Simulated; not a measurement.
With LDA (plane waves, PAW), Al in the fcc (Cu type) structure (Fm-3m) relaxes to a = 3.983 Å. Al has 12 nearest neighbours from 2.82 Å (cuboctahedral).

Electronic character: metallic (no gap).

Measured, for comparison: a (Å) 4.018 [static lattice; 0 K; as given in Daniel Mejia-Rodriguez, S. B. Trickey, Physical review. B. (2018), arXiv:1807.09216] against 3.983. The calculation is for a static lattice.

The LDA relaxation kept the symmetry of its start.

Potentials: the earlier of the program's two PAW sets. The files were generated under PBE; for other functionals the program regenerates the frozen cores, and for LDA and PBEsol the local potential too.
